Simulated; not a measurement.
Here is the system:

Cs:
```cif
data_Cs
_chemical_formula_sum 'Cs1'
_space_group_name_H-M_alt 'P 1'
_space_group_IT_number 1
_cell_length_a 4.98721
_cell_length_b 4.98721
_cell_length_c 4.98721
_cell_angle_alpha 109.471
_cell_angle_beta 109.471
_cell_angle_gamma 109.471
loop_
_space_group_symop_operation_xyz
  'x, y, z'
loop_
_atom_site_label
_atom_site_type_symbol
_atom_site_fract_x
_atom_site_fract_y
_atom_site_fract_z
_atom_site_occupancy
Cs1 Cs 0.00000 0.00000 0.00000 1
```

This is the LDA-relaxed structure.

**Question.** All from LDA in a plane-wave PAW code, unless another level is named. Estimate the vibrational entropy at 300 K.

**Answer.** 79.6 J/(K·mol of atoms).

**Question.** Next, the Young's modulus?

**Answer.** 2.4 GPa.

Space group Im-3m (bcc (W type)). The cell was relaxed with LDA under the symmetry of its start. The volume lies 13 % below the measured one (static lattice; 0 K; as given in Gábor I. Csonka, John P. Perdew, Adrienn Ruzsinszky et al., Physical Review B (2009), arXiv:0903.4037). Scalar-relativistic: spin–orbit coupling is off unless named, which matters more the heavier the elements.

Potentials: the earlier of the program's two PAW sets. The files were generated under PBE; for other functionals the program regenerates the frozen cores, and for LDA and PBEsol the local potential too.
